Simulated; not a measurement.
# AlC₂ (doublet): RPA-PBE over a scan of the distance C1–Al2, cc-pVDZ

Aim: run AlC₂ (doublet) with these functionals over a scan of the distance C1–Al2, and hold them against the top wave-function level at the same points.

Program: an electronic-structure code, Gaussian basis. Level of theory: cc-pVDZ, all electrons in the functionals, frozen cores in the correlation of double hybrids and RPA. These are calculated values, not measurements.

Plan: RPA-PBE, at 1.554 Å; 1.701 Å; 1.920 Å; 2.064 Å; 2.327 Å; 2.634 Å; 2.996 Å; 3.565 Å; 4.171 Å; 5.224 Å; 6.449 Å.

47 further runs of the same task are left out: 18 for a known fault of the program, 1 for a mislabelled method, 20 that didn't finish, 8 set aside as unsound or not needed.

**1. The geometry**

The geometry derives from a PBE0/def2-TZVP stationary point (not a proven minimum). One bond is set to the value named and the two fragments are kept rigid.

3 atoms, charge 0, spin multiplicity 2.

Atoms are counted from 1 here; the program's logs count them from 0.

Bond lengths: C1–Al2 1.920 Å, Al2–C3 1.920 Å. Angles: C1–Al2–C3 180.0°.

Geometry (Å):

```xyz
3

C     0.00000    0.00000    1.92005
Al    0.00000    0.00000    0.00000
C     0.00000    0.00000   -1.92005
```

No dispersion term is added.

The geometry shown and the zero of energy belong to the point 1.920 Å. The yardstick, UCCSD(T), and other wave-function levels (R restricted, U unrestricted, valence and pair active spaces) come from earlier runs.

**2. RPA-PBE, 1.554 Å**

The input, in.yaml:

```yaml
crystal:
  periodic: [false, false, false]
  atoms:
    - {symbol: C, position_ang: [0.000000, 0.000000, -1.676017]}
    - {symbol: Al, position_ang: [0.000000, 0.000000, -0.122017]}
    - {symbol: C, position_ang: [0.000000, 0.000000, 1.798033]}
basis:
  gaussian: {orbitals: cc-pVDZ}
magnetization: {spin_polarized: true, initial_magnetization: 1}
hamiltonian: {xc: {name: PBE}}
correlation: {method: rpa, electrons: outside_noble_gas}
```

On the command line:

```sh
> dft run in.yaml --threads 1 --pin off --events-out ev --progress --plain --max-ram 2393MiB
```

Standard output:

```text
Functional definition: PBE
  name "PBE"
  cite "Perdew, Burke & Ernzerhof, Phys. Rev. Lett. 77, 3865 (1996) doi:10.1103/PhysRevLett.77.3865"
  parent pbe
  parameter kappa = 0.804
  parameter beta = 0.06672455060314922
  exchange = pbe_x(kappa = kappa, mu = beta*pi^2/3)
  correlation = pbe_c(beta = beta)
448 factors; integrals over basis functions are off by at most 8.0e-4 eV
mean field evaluation 1: about -8601.4416 eV, gradient 8.0e1 eV
mean field evaluation 2: about -8601.4367 eV, gradient 8.0e1 eV
mean field evaluation 4: about -8598.8692 eV, gradient 6.3e1 eV
mean field evaluation 8: about -8650.9291 eV, gradient 3.4e0 eV
mean field evaluation 16: about -8651.9893 eV, gradient 1.7e-6 eV
mean field evaluation 32: about -8651.9893 eV, gradient 1.1e-3 eV
mean field evaluation 64: about -8648.1251 eV, gradient 1.4e1 eV
mean field evaluation 96: about -8651.7285 eV, gradient 6.3e-1 eV
mean field evaluation 128: about -8648.1251 eV, gradient 1.4e1 eV
mean field evaluation 160: about -8649.8642 eV, gradient 5.4e0 eV
mean field evaluation 192: about -8651.9845 eV, gradient 4.5e-1 eV
mean field evaluation 224: about -8642.2224 eV, gradient 2.0e1 eV
mean field -8651.98930054 eV, -317.9547422660 hartree, gradient 1.7e-6 eV, S^2 2.205726; 18 other end points of the search recorded, 0 dependent functions left out
7 core orbitals not correlated: weight in the atoms' cores, before any rotation towards them, 0.999 or more for the frozen orbitals, at most 0.000 for the correlated occupied ones
reference -8631.82732035 eV, -317.2138031603 hartree; 6, 5 occupied and 33, 34 virtual orbitals, 448 factors
Total energy: -8644.02328002 eV, -317.6619964114 hartree
```

It took 7 s on 1 thread of AMD EPYC 9R45, shared host.

From the report: ⟨S²⟩ of the determinant 2.206 (pure doublet: 0.75). The determinant is far from a pure spin state, so its energy mixes those of several spin states (harmless only where they are near-degenerate, as at dissociation).

**3. RPA-PBE, 1.701 Å**

The input, in.yaml:

```yaml
crystal:
  periodic: [false, false, false]
  atoms:
    - {symbol: C, position_ang: [0.000000, 0.000000, 1.774017]}
    - {symbol: Al, position_ang: [0.000000, 0.000000, 0.073017]}
    - {symbol: C, position_ang: [0.000000, 0.000000, -1.847033]}
basis:
  gaussian: {orbitals: cc-pVDZ}
magnetization: {spin_polarized: true, initial_magnetization: 1}
hamiltonian: {xc: {name: PBE}}
correlation: {method: rpa, electrons: outside_noble_gas}
```

Launched as before.

Standard output:

```text
Functional definition: PBE
  name "PBE"
  cite "Perdew, Burke & Ernzerhof, Phys. Rev. Lett. 77, 3865 (1996) doi:10.1103/PhysRevLett.77.3865"
  parent pbe
  parameter kappa = 0.804
  parameter beta = 0.06672455060314922
  exchange = pbe_x(kappa = kappa, mu = beta*pi^2/3)
  correlation = pbe_c(beta = beta)
448 factors; integrals over basis functions are off by at most 7.0e-4 eV
mean field evaluation 1: about -8630.8784 eV, gradient 5.0e1 eV
mean field evaluation 2: about -8630.8753 eV, gradient 5.0e1 eV
mean field evaluation 4: about -8596.0873 eV, gradient 6.6e1 eV
mean field evaluation 8: about -8651.5874 eV, gradient 5.3e0 eV
mean field evaluation 16: about -8653.2616 eV, gradient 2.8e-1 eV
mean field evaluation 32: about -8653.2684 eV, gradient 2.2e-1 eV
mean field evaluation 64: about -8652.0189 eV, gradient 5.0e-3 eV
mean field evaluation 96: about -8652.4691 eV, gradient 3.5e-6 eV
mean field evaluation 128: about -8653.2600 eV, gradient 6.3e-1 eV
mean field evaluation 160: about -8652.0416 eV, gradient 7.0e-2 eV
mean field evaluation 192: about -8652.1837 eV, gradient 4.1e0 eV
mean field evaluation 224: about -8652.3188 eV, gradient 1.5e0 eV
mean field evaluation 256: about -8652.6420 eV, gradient 2.9e0 eV
mean field -8653.26732557 eV, -318.0017088194 hartree, gradient 1.8e-6 eV, S^2 2.351270; 19 other end points of the search recorded, 0 dependent functions left out
7 core orbitals not correlated: weight in the atoms' cores, before any rotation towards them, 1.000 or more for the frozen orbitals, at most 0.000 for the correlated occupied ones
reference -8633.37713596 eV, -317.2707578333 hartree; 6, 5 occupied and 33, 34 virtual orbitals, 448 factors
Total energy: -8645.34965580 eV, -317.7107398223 hartree
```

Wall time 7 s (1 thread of AMD EPYC 9R45, shared host).

From the report: ⟨S²⟩ of the determinant 2.351 (pure doublet: 0.75). The determinant is far from a pure spin state, so its energy mixes those of several spin states (harmless only where they are near-degenerate, as at dissociation).

**4. RPA-PBE, 1.920 Å**

The input, in.yaml:

```yaml
crystal:
  periodic: [false, false, false]
  atoms:
    - {symbol: C, position_ang: [0.000000, 0.000000, 1.920050]}
    - {symbol: Al, position_ang: [0.000000, 0.000000, 0.000000]}
    - {symbol: C, position_ang: [0.000000, 0.000000, -1.920050]}
basis:
  gaussian: {orbitals: cc-pVDZ}
magnetization: {spin_polarized: true, initial_magnetization: 1}
hamiltonian: {xc: {name: PBE}}
correlation: {method: rpa, electrons: outside_noble_gas}
```

The command is unchanged.

Standard output:

```text
Functional definition: PBE
  name "PBE"
  cite "Perdew, Burke & Ernzerhof, Phys. Rev. Lett. 77, 3865 (1996) doi:10.1103/PhysRevLett.77.3865"
  parent pbe
  parameter kappa = 0.804
  parameter beta = 0.06672455060314922
  exchange = pbe_x(kappa = kappa, mu = beta*pi^2/3)
  correlation = pbe_c(beta = beta)
448 factors; integrals over basis functions are off by at most 5.6e-4 eV
mean field evaluation 1: about -8648.4683 eV, gradient 2.3e1 eV
mean field evaluation 2: about -8648.4659 eV, gradient 2.3e1 eV
mean field evaluation 4: about -8652.3038 eV, gradient 4.5e0 eV
mean field evaluation 8: about -8652.1643 eV, gradient 7.2e0 eV
mean field evaluation 16: about -8652.9738 eV, gradient 1.3e0 eV
mean field evaluation 32: about -8653.7985 eV, gradient 4.5e-6 eV
mean field evaluation 64: about -8653.7985 eV, gradient 2.3e-4 eV
mean field evaluation 96: about -8652.4828 eV, gradient 1.8e-4 eV
mean field evaluation 128: about -8651.9871 eV, gradient 4.9e-4 eV
mean field evaluation 160: about -8653.7732 eV, gradient 1.0e0 eV
mean field evaluation 192: about -8653.1503 eV, gradient 3.1e-1 eV
mean field evaluation 224: about -8652.2797 eV, gradient 6.4e-1 eV
mean field evaluation 256: about -8653.0074 eV, gradient 2.4e0 eV
mean field -8653.79852997 eV, -318.0212302212 hartree, gradient 2.1e-6 eV, S^2 2.484178; 16 other end points of the search recorded, 0 dependent functions left out
7 core orbitals not correlated: weight in the atoms' cores, before any rotation towards them, 1.000 or more for the frozen orbitals, at most 0.000 for the correlated occupied ones
reference -8634.15642938 eV, -317.2993963382 hartree; 6, 5 occupied and 33, 34 virtual orbitals, 448 factors
Total energy: -8645.93967885 eV, -317.7324227693 hartree
```

Wall time 8.5 s (1 thread of AMD EPYC 9R45, shared host).

From the report: ⟨S²⟩ of the determinant 2.484 (pure doublet: 0.75). The determinant is far from a pure spin state, so its energy mixes those of several spin states (harmless only where they are near-degenerate, as at dissociation).

**5. RPA-PBE, 2.064 Å**

The input, in.yaml:

```yaml
crystal:
  periodic: [false, false, false]
  atoms:
    - {symbol: C, position_ang: [0.000000, 0.000000, 2.016017]}
    - {symbol: Al, position_ang: [0.000000, 0.000000, -0.047983]}
    - {symbol: C, position_ang: [0.000000, 0.000000, -1.968033]}
basis:
  gaussian: {orbitals: cc-pVDZ}
magnetization: {spin_polarized: true, initial_magnetization: 1}
hamiltonian: {xc: {name: PBE}}
correlation: {method: rpa, electrons: outside_noble_gas}
```

Same command.

Standard output:

```text
Functional definition: PBE
  name "PBE"
  cite "Perdew, Burke & Ernzerhof, Phys. Rev. Lett. 77, 3865 (1996) doi:10.1103/PhysRevLett.77.3865"
  parent pbe
  parameter kappa = 0.804
  parameter beta = 0.06672455060314922
  exchange = pbe_x(kappa = kappa, mu = beta*pi^2/3)
  correlation = pbe_c(beta = beta)
448 factors; integrals over basis functions are off by at most 5.7e-4 eV
mean field evaluation 1: about -8635.5507 eV, gradient 4.8e1 eV
mean field evaluation 2: about -8635.5494 eV, gradient 4.8e1 eV
mean field evaluation 4: about -8609.9068 eV, gradient 5.6e1 eV
mean field evaluation 8: about -8652.7109 eV, gradient 3.8e0 eV
mean field evaluation 16: about -8653.4428 eV, gradient 1.2e0 eV
mean field evaluation 32: about -8653.7282 eV, gradient 8.0e-1 eV
mean field evaluation 64: about -8653.7117 eV, gradient 5.6e-7 eV
mean field evaluation 96: about -8653.7117 eV, gradient 3.4e-2 eV
mean field evaluation 128: about -8653.7075 eV, gradient 4.4e-1 eV
mean field evaluation 160: about -8653.0687 eV, gradient 4.5e-4 eV
mean field evaluation 192: about -8648.8609 eV, gradient 1.5e1 eV
mean field evaluation 224: about -8653.0572 eV, gradient 3.9e0 eV
mean field evaluation 256: about -8650.1303 eV, gradient 1.0e1 eV
mean field -8653.73566471 eV, -318.0189199656 hartree, gradient 2.5e-6 eV, S^2 2.506157; 19 other end points of the search recorded, 0 dependent functions left out
7 core orbitals not correlated: weight in the atoms' cores, before any rotation towards them, 1.000 or more for the frozen orbitals, at most 0.000 for the correlated occupied ones
reference -8634.09729452 eV, -317.2972231724 hartree; 6, 5 occupied and 33, 34 virtual orbitals, 448 factors
Total energy: -8645.92221030 eV, -317.7317808121 hartree
```

Wall time 7.5 s (1 thread of AMD EPYC 9R45, shared host).

From the report: ⟨S²⟩ of the determinant 2.506 (pure doublet: 0.75). The determinant is far from a pure spin state, so its energy mixes those of several spin states (harmless only where they are near-degenerate, as at dissociation).

From 1.920 Å: +0.017 eV.

**6. RPA-PBE, 2.327 Å**

The input, in.yaml:

```yaml
crystal:
  periodic: [false, false, false]
  atoms:
    - {symbol: C, position_ang: [0.000000, 0.000000, 2.191350]}
    - {symbol: Al, position_ang: [0.000000, 0.000000, -0.135650]}
    - {symbol: C, position_ang: [0.000000, 0.000000, -2.055700]}
basis:
  gaussian: {orbitals: cc-pVDZ}
magnetization: {spin_polarized: true, initial_magnetization: 1}
hamiltonian: {xc: {name: PBE}}
correlation: {method: rpa, electrons: outside_noble_gas}
```

The command is unchanged.

Standard output:

```text
Functional definition: PBE
  name "PBE"
  cite "Perdew, Burke & Ernzerhof, Phys. Rev. Lett. 77, 3865 (1996) doi:10.1103/PhysRevLett.77.3865"
  parent pbe
  parameter kappa = 0.804
  parameter beta = 0.06672455060314922
  exchange = pbe_x(kappa = kappa, mu = beta*pi^2/3)
  correlation = pbe_c(beta = beta)
448 factors; integrals over basis functions are off by at most 5.9e-4 eV
mean field evaluation 1: about -8628.4286 eV, gradient 5.1e1 eV
mean field evaluation 2: about -8628.4273 eV, gradient 5.1e1 eV
mean field evaluation 4: about -8577.1666 eV, gradient 7.3e1 eV
mean field evaluation 8: about -8637.6613 eV, gradient 3.5e1 eV
mean field evaluation 16: about -8652.6825 eV, gradient 1.8e-1 eV
mean field evaluation 32: about -8645.9568 eV, gradient 3.0e1 eV
mean field evaluation 64: about -8653.2268 eV, gradient 1.3e-5 eV
mean field evaluation 96: about -8653.1736 eV, gradient 1.1e0 eV
mean field evaluation 128: about -8652.6750 eV, gradient 9.6e-1 eV
mean field evaluation 160: about -8652.7996 eV, gradient 8.3e-1 eV
mean field evaluation 192: about -8652.3079 eV, gradient 5.6e-1 eV
mean field evaluation 224: about -8652.7276 eV, gradient 2.9e-1 eV
mean field evaluation 256: about -8651.2599 eV, gradient 4.4e0 eV
mean field evaluation 288: about -8653.2617 eV, gradient 1.7e-1 eV
mean field evaluation 320: about -8611.9640 eV, gradient 6.0e1 eV
mean field -8653.26411605 eV, -318.0015908717 hartree, gradient 2.3e-6 eV, S^2 2.544740; 19 other end points of the search recorded, 0 dependent functions left out
7 core orbitals not correlated: weight in the atoms' cores, before any rotation towards them, 1.000 or more for the frozen orbitals, at most 0.000 for the correlated occupied ones
reference -8633.64577387 eV, -317.2806300944 hartree; 6, 5 occupied and 33, 34 virtual orbitals, 448 factors
Total energy: -8645.53670601 eV, -317.7176137907 hartree
```

It took 9.5 s on 1 thread of AMD EPYC 9R45, shared host.

From the report: ⟨S²⟩ of the determinant 2.545 (pure doublet: 0.75). The determinant is far from a pure spin state, so its energy mixes those of several spin states (harmless only where they are near-degenerate, as at dissociation).

From 1.920 Å: +0.403 eV.

**7. RPA-PBE, 2.634 Å**

The input, in.yaml:

```yaml
crystal:
  periodic: [false, false, false]
  atoms:
    - {symbol: C, position_ang: [0.000000, 0.000000, 2.396017]}
    - {symbol: Al, position_ang: [0.000000, 0.000000, -0.237983]}
    - {symbol: C, position_ang: [0.000000, 0.000000, -2.158033]}
basis:
  gaussian: {orbitals: cc-pVDZ}
magnetization: {spin_polarized: true, initial_magnetization: 1}
hamiltonian: {xc: {name: PBE}}
correlation: {method: rpa, electrons: outside_noble_gas}
```

The command is unchanged.

Standard output:

```text
Functional definition: PBE
  name "PBE"
  cite "Perdew, Burke & Ernzerhof, Phys. Rev. Lett. 77, 3865 (1996) doi:10.1103/PhysRevLett.77.3865"
  parent pbe
  parameter kappa = 0.804
  parameter beta = 0.06672455060314922
  exchange = pbe_x(kappa = kappa, mu = beta*pi^2/3)
  correlation = pbe_c(beta = beta)
448 factors; integrals over basis functions are off by at most 6.1e-4 eV
mean field evaluation 1: about -8599.9586 eV, gradient 7.6e1 eV
mean field evaluation 2: about -8599.9569 eV, gradient 7.6e1 eV
mean field evaluation 4: about -8598.5940 eV, gradient 6.1e1 eV
mean field evaluation 8: about -8650.9674 eV, gradient 3.3e0 eV
mean field evaluation 16: about -8652.6247 eV, gradient 9.9e-7 eV
mean field evaluation 32: about -8652.6213 eV, gradient 1.7e-1 eV
mean field evaluation 64: about -8652.2323 eV, gradient 1.1e-3 eV
mean field evaluation 96: about -8651.6936 eV, gradient 1.1e-4 eV
mean field evaluation 128: about -8652.1302 eV, gradient 3.7e-5 eV
mean field evaluation 160: about -8651.8198 eV, gradient 7.9e-1 eV
mean field evaluation 192: about -8652.5727 eV, gradient 6.6e-1 eV
mean field evaluation 224: about -8651.9913 eV, gradient 2.2e0 eV
mean field evaluation 256: about -8652.5382 eV, gradient 8.3e-1 eV
mean field evaluation 288: about -8638.2029 eV, gradient 3.3e1 eV
mean field -8652.62468827 eV, -317.9780923344 hartree, gradient 9.6e-7 eV, S^2 2.602489; 19 other end points of the search recorded, 0 dependent functions left out
7 core orbitals not correlated: weight in the atoms' cores, before any rotation towards them, 1.000 or more for the frozen orbitals, at most 0.000 for the correlated occupied ones
reference -8633.28132950 eV, -317.2672370108 hartree; 6, 5 occupied and 33, 34 virtual orbitals, 448 factors
Total energy: -8645.02049471 eV, -317.6986433753 hartree
```

It took 9.5 s on 1 thread of AMD EPYC 9R45, shared host.

From the report: ⟨S²⟩ of the determinant 2.602 (pure doublet: 0.75). The determinant is far from a pure spin state, so its energy mixes those of several spin states (harmless only where they are near-degenerate, as at dissociation).

From 1.920 Å: +0.919 eV.

**8. RPA-PBE, 2.996 Å**

The input, in.yaml:

```yaml
crystal:
  periodic: [false, false, false]
  atoms:
    - {symbol: C, position_ang: [0.000000, 0.000000, 2.637350]}
    - {symbol: Al, position_ang: [0.000000, 0.000000, -0.358650]}
    - {symbol: C, position_ang: [0.000000, 0.000000, -2.278700]}
basis:
  gaussian: {orbitals: cc-pVDZ}
magnetization: {spin_polarized: true, initial_magnetization: 1}
hamiltonian: {xc: {name: PBE}}
correlation: {method: rpa, electrons: outside_noble_gas}
```

The command is unchanged.

Standard output:

```text
Functional definition: PBE
  name "PBE"
  cite "Perdew, Burke & Ernzerhof, Phys. Rev. Lett. 77, 3865 (1996) doi:10.1103/PhysRevLett.77.3865"
  parent pbe
  parameter kappa = 0.804
  parameter beta = 0.06672455060314922
  exchange = pbe_x(kappa = kappa, mu = beta*pi^2/3)
  correlation = pbe_c(beta = beta)
448 factors; integrals over basis functions are off by at most 6.1e-4 eV
mean field evaluation 1: about -8597.5388 eV, gradient 7.6e1 eV
mean field evaluation 2: about -8597.5370 eV, gradient 7.6e1 eV
mean field evaluation 4: about -8590.6982 eV, gradient 6.7e1 eV
mean field evaluation 8: about -8650.1620 eV, gradient 3.7e0 eV
mean field evaluation 16: about -8650.7315 eV, gradient 1.0e1 eV
mean field evaluation 32: about -8544.6758 eV, gradient 9.6e1 eV
mean field evaluation 64: about -8651.9403 eV, gradient 4.5e-6 eV
mean field evaluation 96: about -8651.5825 eV, gradient 2.0e0 eV
mean field evaluation 128: about -8652.0634 eV, gradient 1.5e-1 eV
mean field evaluation 160: about -8650.6705 eV, gradient 2.3e0 eV
mean field evaluation 192: about -8651.9812 eV, gradient 2.0e0 eV
mean field evaluation 224: about -8643.5410 eV, gradient 2.3e1 eV
mean field evaluation 256: about -8652.0634 eV, gradient 7.0e-2 eV
mean field evaluation 288: about -8651.5668 eV, gradient 5.1e-2 eV
mean field evaluation 320: about -8634.8110 eV, gradient 2.4e1 eV
mean field evaluation 352: about -8651.4282 eV, gradient 4.2e-1 eV
mean field -8652.06461292 eV, -317.9575099448 hartree, gradient 2.7e-6 eV, S^2 2.650172; 21 other end points of the search recorded, 0 dependent functions left out
7 core orbitals not correlated: weight in the atoms' cores, before any rotation towards them, 1.000 or more for the frozen orbitals, at most 0.000 for the correlated occupied ones
reference -8633.34488519 eV, -317.2695726393 hartree; 6, 5 occupied and 33, 34 virtual orbitals, 448 factors
Total energy: -8644.64970132 eV, -317.6850169695 hartree
```

Run time: 11 s. Hardware: 1 thread of AMD EPYC 9R45, shared host.

From the report: ⟨S²⟩ of the determinant 2.650 (pure doublet: 0.75). The determinant is far from a pure spin state, so its energy mixes those of several spin states (harmless only where they are near-degenerate, as at dissociation).

From 1.920 Å: +1.290 eV.

**9. RPA-PBE, 3.565 Å**

The input, in.yaml:

```yaml
crystal:
  periodic: [false, false, false]
  atoms:
    - {symbol: C, position_ang: [0.000000, 0.000000, 3.016683]}
    - {symbol: Al, position_ang: [0.000000, 0.000000, -0.548317]}
    - {symbol: C, position_ang: [0.000000, 0.000000, -2.468367]}
basis:
  gaussian: {orbitals: cc-pVDZ}
magnetization: {spin_polarized: true, initial_magnetization: 1}
hamiltonian: {xc: {name: PBE}}
correlation: {method: rpa, electrons: outside_noble_gas}
```

Launched as before.

Standard output:

```text
Functional definition: PBE
  name "PBE"
  cite "Perdew, Burke & Ernzerhof, Phys. Rev. Lett. 77, 3865 (1996) doi:10.1103/PhysRevLett.77.3865"
  parent pbe
  parameter kappa = 0.804
  parameter beta = 0.06672455060314922
  exchange = pbe_x(kappa = kappa, mu = beta*pi^2/3)
  correlation = pbe_c(beta = beta)
448 factors; integrals over basis functions are off by at most 6.2e-4 eV
mean field evaluation 1: about -8595.4723 eV, gradient 7.6e1 eV
mean field evaluation 2: about -8595.4705 eV, gradient 7.6e1 eV
mean field evaluation 4: about -8579.9362 eV, gradient 7.1e1 eV
mean field evaluation 8: about -8647.1962 eV, gradient 2.2e1 eV
mean field evaluation 16: about -8651.3413 eV, gradient 1.6e-1 eV
mean field evaluation 32: about -8651.5254 eV, gradient 3.2e-3 eV
mean field evaluation 64: about -8559.4997 eV, gradient 7.8e1 eV
mean field evaluation 96: about -8651.4764 eV, gradient 2.3e0 eV
mean field evaluation 128: about -8650.7938 eV, gradient 6.3e0 eV
mean field evaluation 160: about -8650.1597 eV, gradient 2.8e-3 eV
mean field evaluation 192: about -8651.6276 eV, gradient 1.6e-2 eV
mean field evaluation 224: about -8651.0990 eV, gradient 3.4e0 eV
mean field evaluation 256: about -8651.3417 eV, gradient 4.4e-1 eV
mean field evaluation 288: about -8650.8406 eV, gradient 4.6e-1 eV
mean field evaluation 320: about -8651.0955 eV, gradient 9.7e-1 eV
mean field evaluation 352: about -8651.3417 eV, gradient 2.5e-1 eV
mean field evaluation 384: about -8651.6275 eV, gradient 2.0e-2 eV
mean field evaluation 416: about -8651.6265 eV, gradient 6.1e-2 eV
mean field -8651.62757247 eV, -317.9414490045 hartree, gradient 1.3e-9 eV, S^2 2.742839; 24 other end points of the search recorded, 0 dependent functions left out
7 core orbitals not correlated: weight in the atoms' cores, before any rotation towards them, 1.000 or more for the frozen orbitals, at most 0.000 for the correlated occupied ones
reference -8633.97868966 eV, -317.2928645242 hartree; 6, 5 occupied and 33, 34 virtual orbitals, 448 factors
Total energy: -8644.53103893 eV, -317.6806562073 hartree
```

Wall time 17 s (1 thread of AMD EPYC 9R45, shared host).

From the report: ⟨S²⟩ of the determinant 2.743 (pure doublet: 0.75). The determinant is far from a pure spin state, so its energy mixes those of several spin states (harmless only where they are near-degenerate, as at dissociation).

From 1.920 Å: +1.409 eV.

(Continued in part 2 of 2.)
